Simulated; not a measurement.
According to LDA (plane waves, PAW), PbO2 in the rutile structure (P4_2/mnm) relaxes to a = 4.936 Å, c = 3.389 Å. Pb has 6 nearest neighbours from 2.15 Å (octahedral); O has 3 nearest neighbours from 2.15 Å (trigonal planar). Against the elements it lies at -0.91 eV/atom, with no fitted shifts.

Electronic character: metallic (no gap).

The bulk modulus is 138 GPa. The highest mode at Γ lies at 79.0 meV.

Measured, for comparison: a (Å) 4.958 [room temperature; as given in Zenji Hiroi, Progress in Solid State Chemistry (2015), arXiv:1503.02262] against 4.936; c (Å) 3.388 [room temperature; as given in Zenji Hiroi, Progress in Solid State Chemistry (2015), arXiv:1503.02262] against 3.389; ΔH_f (eV/atom) -0.95 [room temperature; 298 K; as given in arXiv:1811.08952] against -0.91. The calculation is for a static lattice.

The cell keeps a stress of up to 0.2 GPa. Symmetry was held in the LDA relaxation; of distortions, only those at the zone centre were tested, and some modes there are weakly imaginary. A small band overlap can be real or an error of a semilocal functional. The references are the lowest solids computed at this level, not always the standard phases (solids in place of the gases). Spin–orbit coupling is left out wherever it is not named.

Potentials: the later of the program's two PAW sets.
